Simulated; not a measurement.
With LDA in a plane-wave PAW code, WSe$_{2}$ in the hexagonal phase (P6_3/mmc; W on 2c, Se on 4f) relaxes to a = 3.250 Å, c = 12.819 Å. W has 6 nearest neighbours from 2.51 Å (trigonal prismatic); Se has 3 nearest neighbours from 2.51 Å (trigonal pyramidal). Its formation energy from the elements is -0.61 eV/atom, with no fitted shifts.

The Kohn–Sham gap is 0.86 eV (indirect). The valence maximum lies at Γ and the conduction minimum on the K–Γ line, 45 % of the way from K (6 equivalent valleys). The electron mass is 0.39, 0.42, 0.50 mₑ (principal values). The hole mass is 0.75, 0.75, 1.2 mₑ (principal values).

The relaxed-ion elastic constants in GPa are C11 = 211, C12 = 40.4, C13 = 12.3, C33 = 51.8, C44 = 20.9. The elastic constants imply a Debye temperature near 256 K. Perturbation theory gives ε∞ = 15.3 (xx = yy), 8.06 (zz). Letting the ions move raises it to ε0 = 15.6 (xx = yy), 8.14 (zz). Born charges are W -1.20, Se +0.60 e. The phonon dispersion is stable (no imaginary branch). Without the LO–TO term the highest mode at Γ lies at 310 cm⁻¹.

Measured, for comparison: gap (eV) 1.20 [bulk 2H; room temperature; as given in Carlos M. O. Bastos, Rafael Besse, Juarez L. F. Da Silva et al., Physical Review Materials (2019), arXiv:1903.08112] against 0.86 (no spin–orbit coupling); a (Å) 3.282 [room temperature; 300 K; as given in arXiv:1605.07067] against 3.250; c (Å) 12.960 [room temperature; 300 K; as given in arXiv:1605.07067] against 12.819. The calculation is for a static lattice.

The LDA relaxation kept the symmetry of its start. The run is not spin-polarised. A crystal of weakly bound layers computed without a dispersion correction: the cell and the soft elastic constants depend strongly on that. The references are the lowest solids computed at this level, not always the standard phases. Spin–orbit coupling is left out wherever it is not named.

Potentials: the earlier of the program's two PAW sets. The files were generated under PBE; for other functionals the program regenerates the frozen cores, and for LDA and PBEsol the local potential too.
